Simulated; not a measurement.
# MgCl− (triplet): PBE, r2SCAN, PBE0, B3LYP, wB97M-V over vertical spin and charge gaps, aug-cc-pVDZ

How well do these functionals follow the top wave-function level for MgCl− (triplet) over vertical spin and charge gaps?

The runs use an electronic-structure code, Gaussian basis; aug-cc-pVDZ, all electrons in the functionals.

Plan: PBE, r2SCAN, PBE0, B3LYP, wB97M-V, at charge -1, triplet; charge -1, singlet; charge -1, quintet; charge 0, doublet; charge 0, quartet.

34 further runs of the same task are left out: 12 for a known fault of the program, 8 that didn't finish, 14 set aside as unsound or not needed. Runs told in other sessions of the task aren't counted.

### 1 What is computed

The geometry is a PBE0/def2-TZVPD stationary point (not a proven minimum).

2 atoms, charge -1, spin multiplicity 3.

Atoms are counted from 1 here; the program's logs count them from 0.

Bond lengths: Cl1–Mg2 2.297 Å.

No dispersion term is added; wB97M-V holds VV10 nonlocal correlation. B3LYP takes the VWN-RPA correlation.

The geometry shown and the zero of energy belong to the point charge -1, triplet. The yardstick, UCCSDT(Q), and other wave-function levels (R restricted, U unrestricted, valence and pair active spaces) come from earlier runs.

### 2 PBE, charge -1, triplet

Input file in.yaml:

```yaml
crystal:
  periodic: [false, false, false]
  atoms:
    - {symbol: Cl, position_ang: [0.000000, 0.000000, 0.000000]}
    - {symbol: Mg, position_ang: [0.000000, 0.000000, 2.296700]}
basis:
  gaussian: {orbitals: aug-cc-pVDZ}
total_charge: -1
magnetization: {spin_polarized: true, initial_magnetization: 2}
hamiltonian: {xc: {name: PBE}}
output: {orbitals: {seedname: orbitals}}
```

Launch:

```bash
$ dft run in.yaml --threads 1 --pin off --events-out ev --progress --plain --max-ram 2393MiB
```

What it wrote:

```text
Functional definition: PBE
  name "PBE"
  cite "Perdew, Burke & Ernzerhof, Phys. Rev. Lett. 77, 3865 (1996) doi:10.1103/PhysRevLett.77.3865"
  parent pbe
  parameter kappa = 0.804
  parameter beta = 0.06672455060314922
  exchange = pbe_x(kappa = kappa, mu = beta*pi^2/3)
  correlation = pbe_c(beta = beta)
648 factors; their error is unknown
mean field evaluation 1: about -17941.5445 eV, gradient 4.1e1 eV
mean field evaluation 2: about -17925.7765 eV, gradient 6.4e1 eV
mean field evaluation 4: about -17960.0022 eV, gradient 3.5e0 eV
mean field evaluation 8: about -17960.1010 eV, gradient 1.0e-1 eV
mean field evaluation 16: about -17960.1013 eV, gradient 5.1e-6 eV
mean field evaluation 32: about -17960.1012 eV, gradient 3.4e-2 eV
mean field evaluation 64: about -17959.7360 eV, gradient 4.1e-1 eV
mean field evaluation 96: about -17959.5690 eV, gradient 3.7e-1 eV
mean field -17960.10125151 eV, -660.0215471991 hartree, gradient 5.0e-6 eV, S^2 2.000514; 12 other end points of the search recorded, 0 dependent functions left out
reference -17960.10129323 eV, -660.0215487324 hartree; 16, 14 occupied and 38, 40 virtual orbitals, 648 factors
Total energy: -17960.10129323 eV, -660.0215487324 hartree
```

Run time: 9.5 s. Hardware: 1 thread of Arm Neoverse V1, shared host.

From the report: ⟨S²⟩ of the determinant 2.001 (pure triplet: 2.00).

### 3 PBE, charge -1, singlet

in.yaml, as its differences from that of step 2:

```diff
@@ -8,3 +8,3 @@
 total_charge: -1
-magnetization: {spin_polarized: true, initial_magnetization: 2}
+magnetization: {spin_polarized: true, initial_magnetization: 0}
 hamiltonian: {xc: {name: PBE}}
```

The command is unchanged.

What it wrote:

```text
Functional definition: PBE
  name "PBE"
  cite "Perdew, Burke & Ernzerhof, Phys. Rev. Lett. 77, 3865 (1996) doi:10.1103/PhysRevLett.77.3865"
  parent pbe
  parameter kappa = 0.804
  parameter beta = 0.06672455060314922
  exchange = pbe_x(kappa = kappa, mu = beta*pi^2/3)
  correlation = pbe_c(beta = beta)
648 factors; their error is unknown
mean field evaluation 1: about -17955.0376 eV, gradient 3.0e1 eV
mean field evaluation 2: about -17951.1825 eV, gradient 3.8e1 eV
mean field evaluation 4: about -17961.5301 eV, gradient 8.3e-1 eV
mean field evaluation 8: about -17961.5115 eV, gradient 3.4e-3 eV
mean field evaluation 16: about -17959.4488 eV, gradient 4.0e0 eV
mean field -17961.51152607 eV, -660.0733738335 hartree, gradient 1.5e-5 eV, S^2 0.000000; 1 other end points of the search recorded, 0 dependent functions left out
reference -17961.51156136 eV, -660.0733751300 hartree; 15, 15 occupied and 39, 39 virtual orbitals, 648 factors
Total energy: -17961.51156136 eV, -660.0733751300 hartree
```

It took 1.9 s on 1 thread of Arm Neoverse V1, shared host.

From the report: ⟨S²⟩ of the determinant 0.000 (pure singlet: 0.00).

From charge -1, triplet: -1.410 eV.

### 4 PBE, charge -1, quintet

in.yaml, as its differences from that of step 3:

```diff
@@ -8,3 +8,3 @@
 total_charge: -1
-magnetization: {spin_polarized: true, initial_magnetization: 0}
+magnetization: {spin_polarized: true, initial_magnetization: 4}
 hamiltonian: {xc: {name: PBE}}
```

Same command.

What it wrote (excerpt; [...] marks lines left out):

```text
Functional definition: PBE
  name "PBE"
  cite "Perdew, Burke & Ernzerhof, Phys. Rev. Lett. 77, 3865 (1996) doi:10.1103/PhysRevLett.77.3865"
  parent pbe
[...]
648 factors; their error is unknown
[...]
mean field -17953.96940195 eV, -659.7962058839 hartree, gradient 6.9e-6 eV, S^2 6.001949; 15 other end points of the search recorded, 0 dependent functions left out
reference -17953.96943784 eV, -659.7962072031 hartree; 17, 13 occupied and 37, 41 virtual orbitals, 648 factors
Total energy: -17953.96943784 eV, -659.7962072031 hartree
```

Run time: 15 s. Hardware: 1 thread of Arm Neoverse V1, shared host.

From the report: ⟨S²⟩ of the determinant 6.002 (pure quintet: 6.00).

From charge -1, triplet: +6.132 eV.

### 5 PBE, charge 0, doublet

in.yaml, as its differences from that of step 4:

```diff
@@ -7,4 +7,3 @@
   gaussian: {orbitals: aug-cc-pVDZ}
-total_charge: -1
-magnetization: {spin_polarized: true, initial_magnetization: 4}
+magnetization: {spin_polarized: true, initial_magnetization: 1}
 hamiltonian: {xc: {name: PBE}}
```

The command is unchanged.

What it wrote:

```text
Functional definition: PBE
  name "PBE"
  cite "Perdew, Burke & Ernzerhof, Phys. Rev. Lett. 77, 3865 (1996) doi:10.1103/PhysRevLett.77.3865"
  parent pbe
  parameter kappa = 0.804
  parameter beta = 0.06672455060314922
  exchange = pbe_x(kappa = kappa, mu = beta*pi^2/3)
  correlation = pbe_c(beta = beta)
648 factors; their error is unknown
mean field evaluation 1: about -17958.3900 eV, gradient 1.4e1 eV
mean field evaluation 2: about -17947.2204 eV, gradient 4.3e1 eV
mean field evaluation 4: about -17959.9708 eV, gradient 1.5e0 eV
mean field evaluation 8: about -17959.9571 eV, gradient 1.7e-3 eV
mean field -17959.95705808 eV, -660.0162481883 hartree, gradient 2.7e-5 eV, S^2 0.750574; 0 other end points of the search recorded, 0 dependent functions left out
reference -17959.95709506 eV, -660.0162495473 hartree; 15, 14 occupied and 39, 40 virtual orbitals, 648 factors
Total energy: -17959.95709506 eV, -660.0162495473 hartree
```

Wall time 1.5 s (1 thread of Arm Neoverse V1, shared host).

From the report: ⟨S²⟩ of the determinant 0.751 (pure doublet: 0.75).

From charge -1, triplet: +0.144 eV.

### 6 PBE, charge 0, quartet

in.yaml, as its differences from that of step 5:

```diff
@@ -7,3 +7,3 @@
   gaussian: {orbitals: aug-cc-pVDZ}
-magnetization: {spin_polarized: true, initial_magnetization: 1}
+magnetization: {spin_polarized: true, initial_magnetization: 3}
 hamiltonian: {xc: {name: PBE}}
```

Same command.

What it wrote (excerpt; [...] marks lines left out):

```text
Functional definition: PBE
  name "PBE"
  cite "Perdew, Burke & Ernzerhof, Phys. Rev. Lett. 77, 3865 (1996) doi:10.1103/PhysRevLett.77.3865"
  parent pbe
[...]
648 factors; their error is unknown
[...]
mean field -17953.76857149 eV, -659.7888255007 hartree, gradient 4.6e-6 eV, S^2 3.752027; 13 other end points of the search recorded, 0 dependent functions left out
reference -17953.76864982 eV, -659.7888283795 hartree; 16, 13 occupied and 38, 41 virtual orbitals, 648 factors
Total energy: -17953.76864982 eV, -659.7888283795 hartree
```

Run time: 10 s. Hardware: 1 thread of Arm Neoverse V1, shared host.

From the report: ⟨S²⟩ of the determinant 3.752 (pure quartet: 3.75).

From charge -1, triplet: +6.333 eV.

### 7 r2SCAN, charge -1, triplet

Input file in.yaml:

```yaml
crystal:
  periodic: [false, false, false]
  atoms:
    - {symbol: Cl, position_ang: [0.000000, 0.000000, 0.000000]}
    - {symbol: Mg, position_ang: [0.000000, 0.000000, 2.296700]}
basis:
  gaussian: {orbitals: aug-cc-pVDZ}
total_charge: -1
magnetization: {spin_polarized: true, initial_magnetization: 2}
hamiltonian: {xc: {name: r2SCAN}}
output: {forces: true}
```

Launched as before.

What it wrote (excerpt; [...] marks lines left out):

```text
Functional definition: r2SCAN
  name "r2SCAN"
  cite "Furness, Kaplan, Ning, Perdew & Sun, J. Phys. Chem. Lett. 11, 8208 (2020) doi:10.1021/acs.jpclett.0c02405"
  cite "Furness, Kaplan, Ning, Perdew & Sun, J. Phys. Chem. Lett. 11, 9248 (2020) doi:10.1021/acs.jpclett.0c03077"
  parent r2scan
[...]
648 factors; their error is unknown
[...]
mean field -17967.15065556 eV, -660.2806080196 hartree, gradient 2.1e-5 eV, S^2 2.000901; 12 other end points of the search recorded, 0 dependent functions left out
[...]
reference -17967.15081108 eV, -660.2806137349 hartree; 16, 14 occupied and 38, 40 virtual orbitals, 648 factors
Total energy: -17967.15081108 eV, -660.2806137349 hartree
Atom 0 at     0.000000     0.000000     0.000000 Å, force     0.000000    -0.000000    -0.084176 eV/Å
Atom 1 at     0.000000     0.000000     2.296700 Å, force    -0.000000     0.000000     0.084176 eV/Å
Dipole moment:    -0.000000    -0.000000    -0.771861 e Å
```

It took 24 s on 1 thread of Arm Neoverse V1, shared host.

From the report: ⟨S²⟩ of the determinant 2.001 (pure triplet: 2.00).

### 8 r2SCAN, charge -1, singlet

in.yaml, as its differences from that of step 7:

```diff
@@ -8,4 +8,3 @@
 total_charge: -1
-magnetization: {spin_polarized: true, initial_magnetization: 2}
+magnetization: {spin_polarized: true, initial_magnetization: 0}
 hamiltonian: {xc: {name: r2SCAN}}
-output: {forces: true}
```

The command is unchanged.

What it wrote:

```text
Functional definition: r2SCAN
  name "r2SCAN"
  cite "Furness, Kaplan, Ning, Perdew & Sun, J. Phys. Chem. Lett. 11, 8208 (2020) doi:10.1021/acs.jpclett.0c02405"
  cite "Furness, Kaplan, Ning, Perdew & Sun, J. Phys. Chem. Lett. 11, 9248 (2020) doi:10.1021/acs.jpclett.0c03077"
  parent r2scan
  parameter k0 = 0.174
  parameter k1 = 0.065
  parameter a1 = 4.9479
  exchange = r2scan_x(k0 = k0, k1 = k1, a1 = a1)
  correlation = r2scan_c
648 factors; their error is unknown
mean field evaluation 1: about -17964.6796 eV, gradient 2.3e1 eV
mean field evaluation 2: about -17963.3012 eV, gradient 2.7e1 eV
mean field evaluation 4: about -17968.4520 eV, gradient 5.0e-1 eV
mean field evaluation 8: about -17968.4234 eV, gradient 8.2e-3 eV
mean field evaluation 16: about -17968.4234 eV, gradient 4.8e-5 eV
mean field -17968.42338555 eV, -660.3273799841 hartree, gradient 7.2e-6 eV, S^2 0.000000; 3 other end points of the search recorded, 0 dependent functions left out
reference -17968.42349465 eV, -660.3273839936 hartree; 15, 15 occupied and 39, 39 virtual orbitals, 648 factors
Total energy: -17968.42349465 eV, -660.3273839936 hartree
```

Wall time 5.5 s (1 thread of Arm Neoverse V1, shared host).

From the report: ⟨S²⟩ of the determinant 0.000 (pure singlet: 0.00).

From charge -1, triplet: -1.273 eV.

### 9 r2SCAN, charge -1, quintet

in.yaml, as its differences from that of step 8:

```diff
@@ -8,3 +8,4 @@
 total_charge: -1
-magnetization: {spin_polarized: true, initial_magnetization: 0}
+magnetization: {spin_polarized: true, initial_magnetization: 4}
 hamiltonian: {xc: {name: r2SCAN}}
+output: {forces: true}
```

Launched as before.

What it wrote (excerpt; [...] marks lines left out):

```text
Functional definition: r2SCAN
  name "r2SCAN"
  cite "Furness, Kaplan, Ning, Perdew & Sun, J. Phys. Chem. Lett. 11, 8208 (2020) doi:10.1021/acs.jpclett.0c02405"
  cite "Furness, Kaplan, Ning, Perdew & Sun, J. Phys. Chem. Lett. 11, 9248 (2020) doi:10.1021/acs.jpclett.0c03077"
  parent r2scan
[...]
648 factors; their error is unknown
[...]
mean field -17961.01916330 eV, -660.0552798351 hartree, gradient 1.3e-5 eV, S^2 6.004216; 15 other end points of the search recorded, 0 dependent functions left out
[...]
reference -17961.01930630 eV, -660.0552850904 hartree; 17, 13 occupied and 37, 41 virtual orbitals, 648 factors
Total energy: -17961.01930630 eV, -660.0552850904 hartree
Atom 0 at     0.000000     0.000000     0.000000 Å, force     0.000000     0.000000    -2.418175 eV/Å
Atom 1 at     0.000000     0.000000     2.296700 Å, force    -0.000000    -0.000000     2.418175 eV/Å
Dipole moment:    -0.000000    -0.000000    -2.038671 e Å
```

Run time: 47 s. Hardware: 1 thread of Arm Neoverse V1, shared host.

From the report: ⟨S²⟩ of the determinant 6.004 (pure quintet: 6.00).

From charge -1, triplet: +6.132 eV.

### 10 r2SCAN, charge 0, doublet

in.yaml, as its differences from that of step 9:

```diff
@@ -7,4 +7,3 @@
   gaussian: {orbitals: aug-cc-pVDZ}
-total_charge: -1
-magnetization: {spin_polarized: true, initial_magnetization: 4}
+magnetization: {spin_polarized: true, initial_magnetization: 1}
 hamiltonian: {xc: {name: r2SCAN}}
```

The command is unchanged.

What it wrote (excerpt; [...] marks lines left out):

```text
Functional definition: r2SCAN
  name "r2SCAN"
  cite "Furness, Kaplan, Ning, Perdew & Sun, J. Phys. Chem. Lett. 11, 8208 (2020) doi:10.1021/acs.jpclett.0c02405"
  cite "Furness, Kaplan, Ning, Perdew & Sun, J. Phys. Chem. Lett. 11, 9248 (2020) doi:10.1021/acs.jpclett.0c03077"
  parent r2scan
[...]
648 factors; their error is unknown
[...]
mean field -17967.02155709 eV, -660.2758637385 hartree, gradient 5.8e-5 eV, S^2 0.750993; 0 other end points of the search recorded, 0 dependent functions left out
[...]
reference -17967.02157685 eV, -660.2758644648 hartree; 15, 14 occupied and 39, 40 virtual orbitals, 648 factors
Total energy: -17967.02157685 eV, -660.2758644648 hartree
Atom 0 at     0.000000     0.000000     0.000000 Å, force    -0.000000    -0.000000     0.542897 eV/Å
Atom 1 at     0.000000     0.000000     2.296700 Å, force     0.000000     0.000000    -0.542897 eV/Å
Dipole moment:    -0.000000     0.000000     0.801723 e Å
```

Wall time 4.3 s (1 thread of Arm Neoverse V1, shared host).

From the report: ⟨S²⟩ of the determinant 0.751 (pure doublet: 0.75).

From charge -1, triplet: +0.129 eV.

### 11 r2SCAN, charge 0, quartet

in.yaml, as its differences from that of step 10:

```diff
@@ -7,4 +7,3 @@
   gaussian: {orbitals: aug-cc-pVDZ}
-magnetization: {spin_polarized: true, initial_magnetization: 1}
+magnetization: {spin_polarized: true, initial_magnetization: 3}
 hamiltonian: {xc: {name: r2SCAN}}
-output: {forces: true}
```

Launched as before.

What it wrote (excerpt; [...] marks lines left out):

```text
Functional definition: r2SCAN
  name "r2SCAN"
  cite "Furness, Kaplan, Ning, Perdew & Sun, J. Phys. Chem. Lett. 11, 8208 (2020) doi:10.1021/acs.jpclett.0c02405"
  cite "Furness, Kaplan, Ning, Perdew & Sun, J. Phys. Chem. Lett. 11, 9248 (2020) doi:10.1021/acs.jpclett.0c03077"
  parent r2scan
[...]
648 factors; their error is unknown
[...]
mean field -17960.81782550 eV, -660.0478808074 hartree, gradient 9.5e-6 eV, S^2 3.754262; 14 other end points of the search recorded, 0 dependent functions left out
reference -17960.81787306 eV, -660.0478825554 hartree; 16, 13 occupied and 38, 41 virtual orbitals, 648 factors
Total energy: -17960.81787306 eV, -660.0478825554 hartree
```

Wall time 30 s (1 thread of Arm Neoverse V1, shared host).

From the report: ⟨S²⟩ of the determinant 3.754 (pure quartet: 3.75).

From charge -1, triplet: +6.333 eV.

### 12 PBE0, charge -1, triplet

Input file in.yaml:

```yaml
crystal:
  periodic: [false, false, false]
  atoms:
    - {symbol: Cl, position_ang: [0.000000, 0.000000, 0.000000]}
    - {symbol: Mg, position_ang: [0.000000, 0.000000, 2.296700]}
basis:
  gaussian: {orbitals: aug-cc-pVDZ}
total_charge: -1
magnetization: {spin_polarized: true, initial_magnetization: 2}
hamiltonian: {xc: {name: PBE0}}
output: {forces: true, orbitals: {seedname: orbitals}}
```

The command is unchanged.

What it wrote (excerpt; [...] marks lines left out):

```text
Functional definition: PBE0
  name "PBE0"
  cite "Adamo & Barone, J. Chem. Phys. 110, 6158 (1999) doi:10.1063/1.478522"
  cite "Perdew, Burke & Ernzerhof, Phys. Rev. Lett. 77, 3865 (1996) doi:10.1103/PhysRevLett.77.3865"
  parent pbe
[...]
529 factors; integrals over basis functions are off by at most 8.9e-4 eV
[...]
mean field -17961.68601776 eV, -660.0797862846 hartree, gradient 1.8e-5 eV, S^2 2.000498; 11 other end points of the search recorded, 0 dependent functions left out
[...]
reference -17961.68604999 eV, -660.0797874691 hartree; 16, 14 occupied and 38, 40 virtual orbitals, 529 factors
Total energy: -17961.68604999 eV, -660.0797874691 hartree
Atom 0 at     0.000000     0.000000     0.000000 Å, force    -0.000000     0.000000    -0.079331 eV/Å
Atom 1 at     0.000000     0.000000     2.296700 Å, force     0.000000    -0.000000     0.079331 eV/Å
Dipole moment:    -0.000000    -0.000000    -0.779138 e Å
```

It took 19 s on 1 thread of Arm Neoverse V1, shared host.

From the report: ⟨S²⟩ of the determinant 2.000 (pure triplet: 2.00).

### 13 PBE0, charge -1, singlet

in.yaml, as its differences from that of step 12:

```diff
@@ -8,4 +8,4 @@
 total_charge: -1
-magnetization: {spin_polarized: true, initial_magnetization: 2}
+magnetization: {spin_polarized: true, initial_magnetization: 0}
 hamiltonian: {xc: {name: PBE0}}
-output: {forces: true, orbitals: {seedname: orbitals}}
+output: {orbitals: {seedname: orbitals}}
```

Launched as before.

What it wrote:

```text
Functional definition: PBE0
  name "PBE0"
  cite "Adamo & Barone, J. Chem. Phys. 110, 6158 (1999) doi:10.1063/1.478522"
  cite "Perdew, Burke & Ernzerhof, Phys. Rev. Lett. 77, 3865 (1996) doi:10.1103/PhysRevLett.77.3865"
  parent pbe
  parameter a = 0.25
  parameter kappa = 0.804
  parameter beta = 0.06672455060314922
  exchange = (1 - a)*pbe_x(kappa = kappa, mu = beta*pi^2/3) + a*exact_x
  correlation = pbe_c(beta = beta)
529 factors; integrals over basis functions are off by at most 8.9e-4 eV
mean field evaluation 1: about -17961.0546 eV, gradient 1.7e1 eV
mean field evaluation 2: about -17961.2134 eV, gradient 1.8e1 eV
mean field evaluation 4: about -17963.0397 eV, gradient 2.6e-1 eV
mean field evaluation 8: about -17963.0811 eV, gradient 9.5e-3 eV
mean field evaluation 16: about -17962.9781 eV, gradient 8.2e-1 eV
mean field -17963.08106214 eV, -660.1310532200 hartree, gradient 4.0e-6 eV, S^2 0.000000; 1 other end points of the search recorded, 0 dependent functions left out
reference -17963.08108958 eV, -660.1310542284 hartree; 15, 15 occupied and 39, 39 virtual orbitals, 529 factors
Total energy: -17963.08108958 eV, -660.1310542284 hartree
```

Run time: 2.4 s. Hardware: 1 thread of Arm Neoverse V1, shared host.

From the report: ⟨S²⟩ of the determinant 0.000 (pure singlet: 0.00).

From charge -1, triplet: -1.395 eV.

### 14 PBE0, charge -1, quintet

in.yaml, as its differences from that of step 13:

```diff
@@ -8,4 +8,4 @@
 total_charge: -1
-magnetization: {spin_polarized: true, initial_magnetization: 0}
+magnetization: {spin_polarized: true, initial_magnetization: 4}
 hamiltonian: {xc: {name: PBE0}}
-output: {orbitals: {seedname: orbitals}}
+output: {forces: true, orbitals: {seedname: orbitals}}
```

The command is unchanged.

What it wrote (excerpt; [...] marks lines left out):

```text
Functional definition: PBE0
  name "PBE0"
  cite "Adamo & Barone, J. Chem. Phys. 110, 6158 (1999) doi:10.1063/1.478522"
  cite "Perdew, Burke & Ernzerhof, Phys. Rev. Lett. 77, 3865 (1996) doi:10.1103/PhysRevLett.77.3865"
  parent pbe
[...]
529 factors; integrals over basis functions are off by at most 8.9e-4 eV
[...]
mean field -17955.58995170 eV, -659.8557599891 hartree, gradient 8.9e-6 eV, S^2 6.002872; 18 other end points of the search recorded, 0 dependent functions left out
[...]
reference -17955.58998011 eV, -659.8557610332 hartree; 17, 13 occupied and 37, 41 virtual orbitals, 529 factors
Total energy: -17955.58998011 eV, -659.8557610332 hartree
Atom 0 at     0.000000     0.000000     0.000000 Å, force    -0.000000     0.000000    -2.416632 eV/Å
Atom 1 at     0.000000     0.000000     2.296700 Å, force     0.000000    -0.000000     2.416632 eV/Å
Dipole moment:    -0.000000    -0.000000    -2.025744 e Å
```

It took 19 s on 1 thread of Arm Neoverse V1, shared host.

From the report: ⟨S²⟩ of the determinant 6.003 (pure quintet: 6.00).

From charge -1, triplet: +6.096 eV.

### 15 PBE0, charge 0, doublet

in.yaml, as its differences from that of step 14:

```diff
@@ -7,4 +7,3 @@
   gaussian: {orbitals: aug-cc-pVDZ}
-total_charge: -1
-magnetization: {spin_polarized: true, initial_magnetization: 4}
+magnetization: {spin_polarized: true, initial_magnetization: 1}
 hamiltonian: {xc: {name: PBE0}}
```

The command is unchanged.

What it wrote (excerpt; [...] marks lines left out):

```text
Functional definition: PBE0
  name "PBE0"
  cite "Adamo & Barone, J. Chem. Phys. 110, 6158 (1999) doi:10.1063/1.478522"
  cite "Perdew, Burke & Ernzerhof, Phys. Rev. Lett. 77, 3865 (1996) doi:10.1103/PhysRevLett.77.3865"
  parent pbe
[...]
529 factors; integrals over basis functions are off by at most 8.9e-4 eV
[...]
mean field -17961.56122386 eV, -660.0752001933 hartree, gradient 7.4e-5 eV, S^2 0.750679; 0 other end points of the search recorded, 0 dependent functions left out
[...]
reference -17961.56125136 eV, -660.0752012038 hartree; 15, 14 occupied and 39, 40 virtual orbitals, 529 factors
Total energy: -17961.56125136 eV, -660.0752012038 hartree
Atom 0 at     0.000000     0.000000     0.000000 Å, force    -0.000000    -0.000000     0.550114 eV/Å
Atom 1 at     0.000000     0.000000     2.296700 Å, force     0.000000     0.000000    -0.550114 eV/Å
Dipole moment:    -0.000000     0.000000     0.804399 e Å
```

Wall time 2.6 s (1 thread of Arm Neoverse V1, shared host).

From the report: ⟨S²⟩ of the determinant 0.751 (pure doublet: 0.75).

From charge -1, triplet: +0.125 eV.

(Part 1 of 2 ends here.)
